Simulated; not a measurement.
# Zinc-blende CuI, high-frequency dielectric constant

Reference value: 4.84 (measured, temperature not stated, square of the low-frequency refractive index; as tabulated in Li et al. (2018), arXiv:1803.04771).

Question: Which of these levels comes closest to the reference?
A. r²SCAN
B. LDA
C. PBE
D. PBEsol

Answer: A, r²SCAN

```json
[
 {"level (code)": "LDA", "value": "6.82 ± 0.02", "cell (Å³/atom)": "25.18", "difference (%)": "+41"},
 {"level (code)": "PBE", "value": "6.37 ± 0.02", "cell (Å³/atom)": "28.08", "difference (%)": "+32"},
 {"level (code)": "PBEsol", "value": "6.70 ± 0.02", "cell (Å³/atom)": "26.19", "difference (%)": "+38"},
 {"level (code)": "r²SCAN", "value": "5.70 ± 0.01", "cell (Å³/atom)": "27.31", "difference (%)": "+17.8"}
]
```

Closest of the ranked levels: r²SCAN (+17.8 %). Among them LDA (+41 %) misses by most. Every ranked level misses the reference by more than 10 %. All 4 levels lie above the reference. A very large miss is first of all the level's own, though another phase or state, or a fault of the measured value, is possible (LDA).

The measured value isn't corrected to a static lattice, so vibrations enter the comparison.  A ± on a computed value is a rough bar: the spread of its extrapolation, a floor set from checks against published values, or a statistical error. Each level is taken at its own relaxed cell. Cutoffs differ between the levels. The program's density-functional and Hartree–Fock values are scalar-relativistic unless marked +SOC, with PAW data made under PBE.

Differences are worked out from the printed values.
